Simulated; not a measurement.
**AlSiH (triplet): one geometry, many settings at scale of all distances = 1.992**

Aim: run AlSiH (triplet) at one geometry under a spread of methods and options, and see what each costs and gives.

Program: an electronic-structure code, Gaussian basis. Level of theory: the settings change from run to run. These are calculated values, not measurements.

16 further runs of the same task are left out: 15 that didn't finish, 1 set aside as unsound or not needed.

**1. What is computed**

The geometry derives from a PBE0/def2-TZVP stationary point (not a proven minimum). All distances are scaled together.

3 atoms, charge 0, spin multiplicity 3.

Atoms are counted from 1 here; the program's logs count them from 0.

No contacts short enough for the rule that draws bonds.

**2. MP2 on UHF/6-31G**

File in.yaml:

```yaml
crystal:
  periodic: [false, false, false]
  atoms:
    - {symbol: Si, position_ang: [0.000000, -0.071635, 2.321501]}
    - {symbol: Al, position_ang: [0.000000, -0.023492, -2.439959]}
    - {symbol: H, position_ang: [0.000000, 2.624904, 0.628339]}
basis:
  gaussian: {orbitals: 6-31G}
magnetization: {spin_polarized: true, initial_magnetization: 2}
correlation: {method: mp2, electrons: valence}
```

Started as:

```sh
dft run in.yaml --threads 1 --pin off --events-out ev --progress --plain --max-ram 2393MiB
```

What it wrote:

```text
Functional definition: HF
  name "HF"
  cite "Fock, Z. Phys. 61, 126 (1930) doi:10.1007/BF01340294"
  parent pbe
  exchange = exact_x
  correlation = 0
312 factors; integrals over basis functions are off by at most 2.2e-4 eV
mean field evaluation 1: about -14451.5626 eV, gradient 6.6e0 eV
mean field evaluation 2: about -14451.5634 eV, gradient 6.6e0 eV
mean field evaluation 4: about -14452.6918 eV, gradient 9.6e-1 eV
mean field evaluation 8: about -14452.6872 eV, gradient 2.2e-1 eV
mean field evaluation 16: about -14454.2499 eV, gradient 1.6e-4 eV
mean field evaluation 32: about -14454.2498 eV, gradient 6.2e-2 eV
mean field evaluation 64: about -14454.2465 eV, gradient 1.5e-3 eV
mean field evaluation 96: about -14454.1875 eV, gradient 1.4e0 eV
mean field evaluation 128: about -14454.2299 eV, gradient 9.8e-1 eV
mean field evaluation 160: about -14454.3287 eV, gradient 5.0e-2 eV
mean field evaluation 192: about -14454.2104 eV, gradient 2.8e-1 eV
mean field evaluation 224: about -14454.0190 eV, gradient 1.3e0 eV
mean field evaluation 256: about -14454.0475 eV, gradient 2.8e-2 eV
mean field evaluation 288: about -14452.7189 eV, gradient 9.3e-1 eV
mean field evaluation 320: about -14454.2173 eV, gradient 1.3e0 eV
mean field -14454.32873846 eV, -531.1867836425 hartree, gradient 5.6e-7 eV, S^2 2.937812; 20 other end points of the search recorded, 0 dependent functions left out
10 core orbitals not correlated: weight in the atoms' cores, before any rotation towards them, 1.000 or more for the frozen orbitals, at most 0.000 for the correlated occupied ones
reference -14454.32873846 eV, -531.1867836425 hartree; 5, 3 occupied and 13, 15 virtual orbitals, 312 factors
second order -0.91743162 eV of doubles, -0.00000000 eV of singles
Total energy: -14455.24617008 eV, -531.2204986326 hartree
```

Run time: 1.7 s. Hardware: 1 thread of Intel Xeon Platinum 8488C, shared host.

From the report: ⟨S²⟩ of the determinant 2.938 (pure triplet: 2.00). The determinant is far from a pure spin state, so its energy mixes those of several spin states (harmless only where they are near-degenerate, as at dissociation).

**3. HF/STO-3G**

File in.yaml:

```yaml
crystal:
  periodic: [false, false, false]
  atoms:
    - {symbol: Si, position_ang: [0.000000, -0.071635, 2.321501]}
    - {symbol: Al, position_ang: [0.000000, -0.023492, -2.439959]}
    - {symbol: H, position_ang: [0.000000, 2.624904, 0.628339]}
basis:
  gaussian: {orbitals: STO-3G}
magnetization: {spin_polarized: false, initial_magnetization: 2}
hamiltonian: {xc: hf}
output: {forces: true, orbitals: {seedname: orbitals}}
```

Same command.

What it wrote (excerpt; [...] marks lines left out):

```text
Functional definition: HF
  name "HF"
  cite "Fock, Z. Phys. 61, 126 (1930) doi:10.1007/BF01340294"
  parent pbe
[...]
191 factors; integrals over basis functions are off by at most 6.5e-5 eV
[...]
mean field -14278.10121000 eV, -524.7105414229 hartree, gradient 4.2e-9 eV, S^2 2.000000; 6 other end points of the search recorded, 0 dependent functions left out
[...]
reference -14278.10121000 eV, -524.7105414229 hartree; 15, 13 occupied and 4, 6 virtual orbitals, 191 factors
Total energy: -14278.10121000 eV, -524.7105414229 hartree
Atom 0 at     0.000000    -0.071635     2.321501 Å, force    -0.000000     0.078829    -0.077642 eV/Å
Atom 1 at     0.000000    -0.023492    -2.439959 Å, force     0.000000    -0.000850     0.027668 eV/Å
Atom 2 at     0.000000     2.624904     0.628339 Å, force     0.000000    -0.077979     0.049973 eV/Å
Dipole moment:    -0.000000    -0.041868     0.018307 e Å
```

Run time: 0.46 s. Hardware: 1 thread of Intel Xeon Platinum 8488C, shared host.

**4. CISD/6-31G**

in.yaml: that of step 3 with these lines changed.

```diff
@@ -7,5 +7,5 @@
 basis:
-  gaussian: {orbitals: STO-3G}
+  gaussian: {orbitals: 6-31G}
 magnetization: {spin_polarized: false, initial_magnetization: 2}
-hamiltonian: {xc: hf}
-output: {forces: true, orbitals: {seedname: orbitals}}
+hamiltonian: {pseudopotentials: {relativity: none}}
+correlation: {active_space: {ras: {orbitals: [3, 2, 13], electrons: 8, max_holes: 2, max_particles: 2}, fixed_orbitals: true}}
```

The command is unchanged.

What it wrote (excerpt; [...] marks lines left out):

```text
Functional definition: HF
  name "HF"
  cite "Fock, Z. Phys. 61, 126 (1930) doi:10.1007/BF01340294"
  parent pbe
[...]
312 factors; integrals over basis functions are off by at most 2.2e-4 eV
[...]
mean field -14452.66713694 eV, -531.1257209128 hartree, gradient 1.5e-6 eV, S^2 2.000000; 17 other end points of the search recorded, 0 dependent functions left out
reference -14452.66713694 eV, -531.1257209128 hartree; 15, 13 occupied and 13, 15 virtual orbitals, 312 factors
state -14455.42233475 eV, -531.2269725647 hartree
Total energy: -14455.42233475 eV, -531.2269725647 hartree
```

Wall time 2 s (1 thread of Intel Xeon Platinum 8488C, shared host).

From the report: 7,600 determinants.

**5. CISDT/6-31G**

File in.yaml:

```yaml
crystal:
  periodic: [false, false, false]
  atoms:
    - {symbol: Si, position_ang: [0.000000, -0.071635, 2.321501]}
    - {symbol: Al, position_ang: [0.000000, -0.023492, -2.439959]}
    - {symbol: H, position_ang: [0.000000, 2.624904, 0.628339]}
basis:
  gaussian: {orbitals: 6-31G}
magnetization: {spin_polarized: false, initial_magnetization: 2}
hamiltonian: {pseudopotentials: {relativity: scalar}}
correlation: {active_space: {ras: {orbitals: [3, 2, 13], electrons: 8, max_holes: 3, max_particles: 3}, fixed_orbitals: true}}
```

Launched as before.

What it wrote (excerpt; [...] marks lines left out):

```text
Functional definition: HF
  name "HF"
  cite "Fock, Z. Phys. 61, 126 (1930) doi:10.1007/BF01340294"
  parent pbe
[...]
315 factors; integrals over basis functions are off by at most 2.2e-4 eV
[...]
mean field -14478.30186736 eV, -532.0677798800 hartree, gradient 1.4e-6 eV, S^2 2.000000; 17 other end points of the search recorded, 0 dependent functions left out
reference -14478.30186736 eV, -532.0677798800 hartree; 15, 13 occupied and 13, 15 virtual orbitals, 315 factors
state -14481.28807866 eV, -532.1775211212 hartree
Total energy: -14481.28807866 eV, -532.1775211212 hartree
Relativity: scalar
```

Run time: 4.2 s. Hardware: 1 thread of Intel Xeon Platinum 8488C, shared host.

From the report: 92,720 determinants.

**6. MRCISD+Q(relaxed)(6,6)/6-31G**

in.yaml: that of step 5 with these lines changed.

```diff
@@ -10,2 +10,2 @@
 hamiltonian: {pseudopotentials: {relativity: scalar}}
-correlation: {active_space: {ras: {orbitals: [3, 2, 13], electrons: 8, max_holes: 3, max_particles: 3}, fixed_orbitals: true}}
+correlation: {method: fic_mrcisd_q_relaxed, electrons: valence, active_space: {window: {electrons: 6, orbitals: 6}}}
```

Same command.

What it wrote (excerpt; [...] marks lines left out):

```text
Functional definition: HF
  name "HF"
  cite "Fock, Z. Phys. 61, 126 (1930) doi:10.1007/BF01340294"
  parent pbe
[...]
315 factors; integrals over basis functions are off by at most 2.2e-4 eV
[...]
mean field -14478.30186736 eV, -532.0677798800 hartree, gradient 1.4e-6 eV, S^2 2.000000; 17 other end points of the search recorded, 0 dependent functions left out
reference -14478.30186736 eV, -532.0677798800 hartree; 15, 13 occupied and 13, 15 virtual orbitals, 315 factors
state -14480.41497470 eV, -532.1454351425 hartree
contracted CI cycle   1: correlation 0.00000000 eV, 0.0000000000 hartree, residual 4.91e0 eV
contracted CI cycle   2: correlation -1.09230311 eV, -0.0401413990 hartree, residual 1.11e0 eV
contracted CI cycle   3: correlation -1.14155936 eV, -0.0419515325 hartree, residual 4.67e-1 eV
[...]
contracted CI cycle  13: correlation -1.17180732 eV, -0.0430631249 hartree, residual 1.29e-2 eV
contracted CI cycle  14: correlation -1.17182478 eV, -0.0430637664 hartree, residual 1.45e-2 eV
contracted CI cycle  15: correlation -1.17183689 eV, -0.0430642115 hartree, residual 9.76e-3 eV
contracted CI cycle  16: correlation -1.17184124 eV, -0.0430643711 hartree, residual 4.96e-3 eV
contracted CI cycle  17: correlation -1.17184237 eV, -0.0430644130 hartree, residual 2.61e-3 eV
contracted CI cycle  18: correlation -1.17184278 eV, -0.0430644278 hartree, residual 1.70e-3 eV
contracted CI cycle  19: correlation -1.17184298 eV, -0.0430644354 hartree, residual 1.44e-3 eV
contracted CI cycle  20: correlation -1.17184311 eV, -0.0430644401 hartree, residual 1.00e-3 eV
state -14480.39683431 eV, -532.1447684952 hartree; corrected -14481.66332944 eV, -532.1913113329 hartree
state -14480.41497470 eV, -532.1454351425 hartree; corrected -14481.66804975 eV, -532.1914848011 hartree
Total energy: -14481.66804975 eV, -532.1914848011 hartree
Relativity: scalar
```

It took 13 s on 1 thread of Intel Xeon Platinum 8488C, shared host.

From the report: 200 determinants; active occupations 1.96, 1.42, 1.00, 1.00, 0.58, 0.04.

**7. CISDT/STO-3G**

File in.yaml:

```yaml
crystal:
  periodic: [false, false, false]
  atoms:
    - {symbol: Si, position_ang: [0.000000, -0.071635, 2.321501]}
    - {symbol: Al, position_ang: [0.000000, -0.023492, -2.439959]}
    - {symbol: H, position_ang: [0.000000, 2.624904, 0.628339]}
basis:
  gaussian: {orbitals: STO-3G}
magnetization: {spin_polarized: false, initial_magnetization: 2}
correlation: {active_space: {ras: {orbitals: [3, 2, 4], electrons: 8, max_holes: 3, max_particles: 3}, fixed_orbitals: true}}
output: {forces: true}
```

The command is unchanged.

What it wrote (excerpt; [...] marks lines left out):

```text
Functional definition: HF
  name "HF"
  cite "Fock, Z. Phys. 61, 126 (1930) doi:10.1007/BF01340294"
  parent pbe
[...]
191 factors; integrals over basis functions are off by at most 6.5e-5 eV
[...]
mean field -14278.10121000 eV, -524.7105414229 hartree, gradient 7.0e-9 eV, S^2 2.000000; 29 other end points of the search recorded, 0 dependent functions left out
reference -14278.10121000 eV, -524.7105414229 hartree; 15, 13 occupied and 4, 6 virtual orbitals, 191 factors
state -14281.43655771 eV, -524.8331131904 hartree
[...]
Total energy: -14281.43655771 eV, -524.8331131904 hartree
Atom 0 at     0.000000    -0.071635     2.321501 Å, force     0.000000     0.289432    -0.208061 eV/Å
Atom 1 at     0.000000    -0.023492    -2.439959 Å, force     0.000000    -0.001116     0.025516 eV/Å
Atom 2 at     0.000000     2.624904     0.628339 Å, force    -0.000000    -0.288316     0.182545 eV/Å
Dipole moment:    -0.000000    -0.033108     0.014892 e Å
```

Run time: 1.4 s. Hardware: 1 thread of Intel Xeon Platinum 8488C, shared host.

From the report: 3,132 determinants.

**8. CCSDT(Q)/B on UHF/6-31G**

File in.yaml:

```yaml
crystal:
  periodic: [false, false, false]
  atoms:
    - {symbol: Si, position_ang: [0.000000, -0.071635, 2.321501]}
    - {symbol: Al, position_ang: [0.000000, -0.023492, -2.439959]}
    - {symbol: H, position_ang: [0.000000, 2.624904, 0.628339]}
basis:
  gaussian: {orbitals: 6-31G}
magnetization: {spin_polarized: true, initial_magnetization: 2}
correlation: {method: ccsdt_q_b, electrons: valence}
```

The command is unchanged.

What it wrote (excerpt; [...] marks lines left out):

```text
Functional definition: HF
  name "HF"
  cite "Fock, Z. Phys. 61, 126 (1930) doi:10.1007/BF01340294"
  parent pbe
[...]
542 factors; integrals over basis functions are off by at most 1.0e-7 eV
[...]
mean field -14454.32879347 eV, -531.1867856641 hartree, gradient 5.9e-7 eV, S^2 2.937812; 46 other end points of the search recorded, 0 dependent functions left out
determinant -14454.32879347 eV, -531.1867856641 hartree, with singles and doubles -14455.89241514 eV, -531.2442477005 hartree
determinant -14454.25003274 eV, -531.1838912605 hartree, with singles and doubles -14455.77153899 eV, -531.2398055841 hartree
determinant -14454.24651691 eV, -531.1837620563 hartree, with singles and doubles -14455.75951545 eV, -531.2393637270 hartree
determinant -14454.23225076 eV, -531.1832377849 hartree, with singles and doubles -14455.73877848 eV, -531.2386016574 hartree
[...]
determinant -14453.58931720 eV, -531.1596104124 hartree, with singles and doubles -14455.51775506 eV, -531.2304791965 hartree
determinant -14453.32562096 eV, -531.1499197542 hartree, with singles and doubles -14455.84528261 eV, -531.2425156122 hartree
determinant -14452.69218992 eV, -531.1266415931 hartree, with singles and doubles -14455.81391800 eV, -531.2413629839 hartree
10 core orbitals not correlated: weight in the atoms' cores, before any rotation towards them, 1.000 or more for the frozen orbitals, at most 0.000 for the correlated occupied ones
reference -14454.32879347 eV, -531.1867856641 hartree; 5, 3 occupied and 13, 15 virtual orbitals, 542 factors
second order -0.91745015 eV of doubles, -0.00000000 eV of singles
cycle   1  -1.27111964 eV  change   -3.5e-1 eV  update   7.5e-2
[...]
cycle   2  -1.74695995 eV  change    3.2e-8 eV  update   1.4e-7
perturbative correction -0.01648015 eV, -0.0006056344 hartree
Total energy: -14456.09223357 eV, -531.2515908925 hartree
```

It took 25 s on 1 thread of Intel Xeon Platinum 8488C, shared host.

From the report: ⟨S²⟩ of the determinant 2.938 (pure triplet: 2.00); correlation -1.7634 eV; T1 0.095; largest double amplitude 0.34. The determinant is far from a pure spin state, so its energy mixes those of several spin states (harmless only where they are near-degenerate, as at dissociation).

**9. CASSCF(8,7)/6-31G**

File in.yaml:

```yaml
crystal:
  periodic: [false, false, false]
  atoms:
    - {symbol: Si, position_ang: [0.000000, -0.071635, 2.321501]}
    - {symbol: Al, position_ang: [0.000000, -0.023492, -2.439959]}
    - {symbol: H, position_ang: [0.000000, 2.624904, 0.628339]}
basis:
  gaussian: {orbitals: 6-31G, fitting: {mean_field: def2-universal-jkfit}}
magnetization: {spin_polarized: false, initial_magnetization: 2}
correlation: {active_space: {window: {electrons: 8, orbitals: 7}}}
```

The command is unchanged.

What it wrote (excerpt; [...] marks lines left out):

```text
Functional definition: HF
  name "HF"
  cite "Fock, Z. Phys. 61, 126 (1930) doi:10.1007/BF01340294"
  parent pbe
[...]
274 factors; integrals over basis functions are off by at most 1.7e-1 eV
[...]
mean field -14452.66820442 eV, -531.1257601422 hartree, gradient 9.5e-6 eV, S^2 2.000000; 17 other end points of the search recorded, 0 dependent functions left out
reference -14452.66820442 eV, -531.1257601422 hartree; 15, 13 occupied and 13, 15 virtual orbitals, 274 factors
state -14454.78955983 eV, -531.2037185156 hartree
Total energy: -14454.78955983 eV, -531.2037185156 hartree
```

Run time: 20 s. Hardware: 1 thread of Intel Xeon Platinum 8488C, shared host.

From the report: 1,225 determinants; active occupations 2.00, 1.96, 1.42, 1.00, 1.00, 0.58, 0.04.

**10. CCSDT(Q) on UHF/6-31G***

File in.yaml:

```yaml
crystal:
  periodic: [false, false, false]
  atoms:
    - {symbol: Si, position_ang: [0.000000, -0.071635, 2.321501]}
    - {symbol: Al, position_ang: [0.000000, -0.023492, -2.439959]}
    - {symbol: H, position_ang: [0.000000, 2.624904, 0.628339]}
basis:
  gaussian: {orbitals: "6-31G*"}
magnetization: {spin_polarized: true, initial_magnetization: 2}
correlation: {method: ccsdt_q, electrons: outside_noble_gas}
```

Launched as before.

What it wrote (excerpt; [...] marks lines left out):

```text
Functional definition: HF
  name "HF"
  cite "Fock, Z. Phys. 61, 126 (1930) doi:10.1007/BF01340294"
  parent pbe
[...]
614 factors; integrals over basis functions are off by at most 1.6e-7 eV
[...]
mean field -14454.48767193 eV, -531.1926243397 hartree, gradient 2.8e-6 eV, S^2 2.952016; 44 other end points of the search recorded, 0 dependent functions left out
determinant -14454.48767193 eV, -531.1926243397 hartree, with singles and doubles -14457.28925916 eV, -531.2955807715 hartree
determinant -14454.41736316 eV, -531.1900405402 hartree, with singles and doubles -14457.19710417 eV, -531.2921941381 hartree
determinant -14454.41380930 eV, -531.1899099382 hartree, with singles and doubles -14457.19980127 eV, -531.2922932547 hartree
determinant -14454.40042601 eV, -531.1894181112 hartree, with singles and doubles -14457.18612950 eV, -531.2917908264 hartree
[...]
determinant -14454.06822710 eV, -531.1772100265 hartree, with singles and doubles -14457.00163901 eV, -531.2850109260 hartree
determinant -14453.38262813 eV, -531.1520147291 hartree, with singles and doubles -14456.92183932 eV, -531.2820783415 hartree
determinant -14452.80889438 eV, -531.1309304026 hartree, with singles and doubles -14457.08783708 eV, -531.2881786466 hartree
10 core orbitals not correlated: weight in the atoms' cores, before any rotation towards them, 1.000 or more for the frozen orbitals, at most 0.000 for the correlated occupied ones
reference -14454.48767193 eV, -531.1926243397 hartree; 5, 3 occupied and 25, 27 virtual orbitals, 614 factors
second order -1.94028551 eV of doubles, -0.00000000 eV of singles
cycle   1  -2.48657944 eV  change   -5.5e-1 eV  update   8.0e-2
[...]
cycle   7  -2.97893209 eV  change   -6.7e-8 eV  update   1.7e-7
perturbative correction -0.02180716 eV, -0.0008013983 hartree
Total energy: -14457.48841117 eV, -531.3028994730 hartree
```

It took 57 s on 1 thread of Intel Xeon Platinum 8488C, shared host.

From the report: ⟨S²⟩ of the determinant 2.952 (pure triplet: 2.00); correlation -3.0007 eV; T1 0.066; largest double amplitude 0.31. The determinant is far from a pure spin state, so its energy mixes those of several spin states (harmless only where they are near-degenerate, as at dissociation).

**11. The runs in one table**


| level | correlated | functions | energy (eV) | from FCI (meV) | time |
| --- | --- | --- | --- | --- | --- |
| MP2 on UHF/6-31G | valence | 28 | -14455.2462 | 857.5 | 1.7 s |
| HF/STO-3G |  | 19 | -14278.1012 |  | 0.46 s |
| CISD/6-31G | outside noble gas | 28 | -14455.4223 |  | 2 s |
| CISDT/6-31G (relativity set) | outside noble gas | 28 | -14481.2881 |  | 4.2 s |
| MRCISD+Q(relaxed)(6,6)/6-31G (relativity set) | valence | 28 | -14481.6680 |  | 13 s |
| CISDT/STO-3G | valence | 19 | -14281.4366 |  | 1.4 s |
| CCSDT(Q)/B on UHF/6-31G | valence | 28 | -14456.0922 | 11.4 | 25 s |
| CASSCF(8,7)/6-31G |  | 28 | -14454.7896 | 1314.1 | 20 s |
| CCSDT(Q) on UHF/6-31G* | outside noble gas | 40 | -14457.4884 |  | 57 s |

**12. Results**

```
quantity                         value
    runs                             9
quickest             HF/STO-3G, 0.46 s
 slowest  CCSDT(Q) on UHF/6-31G*, 57 s
```

In words: Total energies in different bases, with other cores or another treatment of relativity can't be set against each other. CCSDT(Q) on UHF/6-31G* took 124 times as long as HF/STO-3G; the jobs differ in more than the method. Among the correlated runs with a miss given, it spans +11 to +857 meV. Hartree-Fock, CASSCF and CASCI lack dynamic correlation by design.
